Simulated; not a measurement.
fcc Pd

Computed with r²SCAN+rVV10 (PAW).

Numerical settings: plane-wave cutoff 560 eV, 24×24×24 k mesh, Fermi–Dirac smearing 0.05 eV, scalar-relativistic PAW data made under PBE.

Cell (relaxed at this level):

```xyz
1
Lattice="0.0000 1.9450 1.9450 1.9450 0.0000 1.9450 1.9450 1.9450 0.0000" Properties=species:S:1:pos:R:3 pbc="T T T"
Pd     0.0000     0.0000     0.0000
```

| Item | Result |
|---|---|
| bulk modulus | 196 GPa |
| band gap | zero (no gap) |
| pressure derivative B′ of the bulk modulus | 5.5 |

Measured, for comparison: bulk modulus 195 GPa (zero-point energy and finite temperature contributions removed, our sources range from 187 to 198; as tabulated in doi:10.1021/acs.jctc.3c00612). Computed (rounded) less measured: bulk modulus +0.5 % (inside the range of the sources held).

Spin–orbit coupling is not included.

The result took roughly 80 core-seconds.
